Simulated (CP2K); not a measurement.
**AM1 run of CH6Si (methylsilane)**

What is the vertical ionisation energy of CH6Si (methylsilane) at AM1? 

The calculation is run with CP2K 2026.2.

**What was measured.**

NIST CCCBDB quotes, for the gas: dipole moment 0.74 D.

How close the calculation comes is told below.

## Step 1: The system as given

The species is CH6Si (8 atoms), meant as a singlet with charge 0. As SMILES, `C[SiH3]`. Geometry: relaxed at PBE0-D4/def2-TZVP.

Bond lengths: C1–Si2 1.871 Å, C1–H3 1.092 Å, C1–H4 1.092 Å, C1–H5 1.092 Å, Si2–H6 1.488 Å, Si2–H7 1.488 Å, Si2–H8 1.488 Å. Some angles: C1–Si2–H6 110.7°, C1–Si2–H7 110.7°, C1–Si2–H8 110.7°, Si2–C1–H3 110.8°, Si2–C1–H4 110.8°, Si2–C1–H5 110.8°, H6–Si2–H7 108.2°, H6–Si2–H8 108.2°, H7–Si2–H8 108.2°, H3–C1–H4 108.1°.

## Step 2: The energy at AM1

Input file molecule.inp:

```
&FORCE_EVAL
    METHOD QUICKSTEP
    &DFT
        CHARGE 0
        MULTIPLICITY 1
        &QS
            METHOD AM1
            EPS_DEFAULT 1.0E-10
            &SE
                &COULOMB
                    CUTOFF [angstrom] 50
                    RC_RANGE [angstrom] 0
                &END
                &EXCHANGE
                    CUTOFF [angstrom] 50
                    RC_RANGE [angstrom] 0
                &END
            &END
        &END
        &POISSON
            PERIODIC NONE
            POISSON_SOLVER ANALYTIC
        &END
        &SCF
            SCF_GUESS ATOMIC
            EPS_SCF 1.0E-06
            MAX_SCF 150
            ADDED_MOS 4
            &DIAGONALIZATION
                ALGORITHM STANDARD
            &END
            &MIXING
                METHOD DIRECT_P_MIXING
                ALPHA 0.4
            &END
        &END
        &PRINT
            &MOMENTS
                PERIODIC F
                REFERENCE COM
                MAX_MOMENT 1
            &END
            &MO ON
                ENERGIES T
                OCCUPATION_NUMBERS T
                NDIGITS 6
                &EACH
                    QS_SCF 0
                &END
                ADD_LAST NUMERIC
            &END
            &HIRSHFELD OFF
            &END
        &END
    &END
    &SUBSYS
        &CELL
            ABC [angstrom] 18.8 18.9 19.4
            PERIODIC NONE
        &END
        &COORD
            UNIT bohr
            C     -0.3429853     0.4530429    -1.7769095
            Si     0.3069293    -0.4054407     1.5902045
            H     -2.3441486     0.2126131    -2.2215242
            H      0.7473300    -0.7396766    -3.0609784
            H      0.1636503     2.4202100    -2.1426849
            H     -1.1810032     1.2211788     3.3361036
            H      3.0340687    -0.0756079     2.1918366
            H     -0.3838223    -3.0863196     2.0839522
        &END
        &TOPOLOGY
            &CENTER_COORDINATES
            &END
        &END
    &END
&END

&GLOBAL
    PROJECT molecule
    RUN_TYPE ENERGY
    PRINT_LEVEL MEDIUM
&END
```

Launch:

```bash
OMP_NUM_THREADS=1 cp2k.psmp molecule.inp > molecule.out
```

Standard output:

```text
CP2K| version string:                                       CP2K version 2026.2
[...]
 GLOBAL| Method name                                                        CP2K
[...]
 GLOBAL| Run type                                                         ENERGY
[...]
                             - Atoms:                                          8
[...]
                             - Spherical basis functions:                     14
[...]
 Number of electrons:                                                         14
[...]
     1 P_Mix/Diag. 0.40E+00    0.0     0.83838851        -7.3384815678 -7.34E+00
[...]
    16 DIIS/Diag.  0.74E-07    0.0     0.00000020       -10.8154239576 -3.17E-12
  *** SCF run converged in    16 steps ***
  Core-core repulsion energy [eV]:                            512.00692519294751
  Core Hamiltonian energy [eV]:                              -420.41482576296505
  Two-electron integral energy [eV]:                         -771.78950462402361
  Electronic energy [eV]:                                    -806.30957807497691
  Total energy [eV]:                                         -294.30265288202941
  Atomic reference energy [eV]:                               293.86296235288239
  Heat of formation [kcal/mol]:                               -10.13950528197948
[...]
 SE_DIPOLE| Moment [Debye]          0.05214558      -0.06888557       0.27016246
 SE_DIPOLE| Derivative [a.u.]       0.00000000       0.00000000       0.00000000
 ENERGY| Total FORCE_EVAL ( QS ) energy [hartree]            -10.815423957613985
[...]
```

Run time: 0.22 s. Hardware: 1 thread of Arm Neoverse V2, shared host.

## Step 3: The doublet cation

Input file job.inp:

```
&GLOBAL
    PROJECT job
    RUN_TYPE ENERGY
    PRINT_LEVEL MEDIUM
&END

&FORCE_EVAL
    METHOD QUICKSTEP
    &DFT
        CHARGE 1
        MULTIPLICITY 2
        UKS T
        &QS
            METHOD AM1
            EPS_DEFAULT 1.0E-10
            &SE
                &COULOMB
                    CUTOFF [angstrom] 50
                    RC_RANGE [angstrom] 0
                &END
                &EXCHANGE
                    CUTOFF [angstrom] 50
                    RC_RANGE [angstrom] 0
                &END
            &END
        &END
        &POISSON
            PERIODIC NONE
            POISSON_SOLVER ANALYTIC
        &END
        &SCF
            SCF_GUESS ATOMIC
            EPS_SCF 1.0E-06
            MAX_SCF 150
            ADDED_MOS 4
            &DIAGONALIZATION
                ALGORITHM STANDARD
            &END
            &MIXING
                METHOD DIRECT_P_MIXING
                ALPHA 0.4
            &END
        &END
        &PRINT
            &MOMENTS
                PERIODIC F
                REFERENCE COM
                MAX_MOMENT 1
            &END
            &MO ON
                ENERGIES T
                OCCUPATION_NUMBERS T
                NDIGITS 6
                &EACH
                    QS_SCF 0
                &END
                ADD_LAST NUMERIC
            &END
            &HIRSHFELD OFF
            &END
        &END
    &END
    &SUBSYS
        &CELL
            ABC [angstrom] 18.8 18.9 19.4
            PERIODIC NONE
        &END
        &COORD
            UNIT bohr
            C     -0.3429853     0.4530429    -1.7769095
            Si     0.3069293    -0.4054407     1.5902045
            H     -2.3441486     0.2126131    -2.2215242
            H      0.7473300    -0.7396766    -3.0609784
            H      0.1636503     2.4202100    -2.1426849
            H     -1.1810032     1.2211788     3.3361036
            H      3.0340687    -0.0756079     2.1918366
            H     -0.3838223    -3.0863196     2.0839522
        &END
        &TOPOLOGY
            &CENTER_COORDINATES
            &END
        &END
    &END
&END
```

Launch:

```bash
OMP_NUM_THREADS=1 cp2k.psmp -i job.inp > job.out 2>&1
```

Standard output:

```text
CP2K| version string:                                       CP2K version 2026.2
[...]
 GLOBAL| Method name                                                        CP2K
[...]
 GLOBAL| Run type                                                         ENERGY
[...]
                             - Atoms:                                          8
[...]
                             - Spherical basis functions:                     14
[...]
 Number of electrons:                                                          7
[...]
     1 P_Mix/Diag. 0.40E+00    0.0     0.41644381        -6.9877220885 -6.99E+00
[...]
    66 DIIS/Diag.  0.54E-06    0.0     0.00000090       -10.3948183667 -7.49E-12
  *** SCF run converged in    66 steps ***
  Core-core repulsion energy [eV]:                            512.00692519294751
  Core Hamiltonian energy [eV]:                              -404.17908807095921
  Two-electron integral energy [eV]:                         -781.37045963720448
  Electronic energy [eV]:                                    -794.86431788956145
  Total energy [eV]:                                         -282.85739269661400
  Atomic reference energy [eV]:                               293.86296235288239
  Heat of formation [kcal/mol]:                               253.79448558376208
[...]
 SE_DIPOLE| Moment [Debye]          0.55517525      -0.56503810      -1.81598516
 SE_DIPOLE| Derivative [a.u.]       0.00000000       0.00000000       0.00000000
 ENERGY| Total FORCE_EVAL ( QS ) energy [hartree]            -10.394818366742584
[...]
```

Run time: 0.32 s. Hardware: 1 thread of Arm Neoverse V2, shared host.

## Step 4: Results

Level: AM1.

```
                                          quantity           value
                       singlet CH6Si: total energy    -10.81542 Eh
                      singlet CH6Si: dipole moment          0.28 D
                        singlet CH6Si: HOMO energy       -11.68 eV
                        singlet CH6Si: LUMO energy         1.62 eV
                      singlet CH6Si: HOMO–LUMO gap        13.30 eV
                  singlet CH6Si: heat of formation  -10.1 kcal/mol
                      doublet cation: total energy    -10.39482 Eh
doublet cation: HOMO energy (highest over α and β)       -17.37 eV
 doublet cation: LUMO energy (lowest over α and β)       -11.20 eV
                 doublet cation: heat of formation  253.8 kcal/mol
vertical ionisation energy (to the doublet cation)       11.445 eV
```

**Reading.** Removing an electron at fixed nuclei costs 11.45 eV (264 kcal/mol). Experiment gives 0.74 D for the dipole moment (NIST CCCBDB), so the computed value is 0.46 D (62 %) too low.
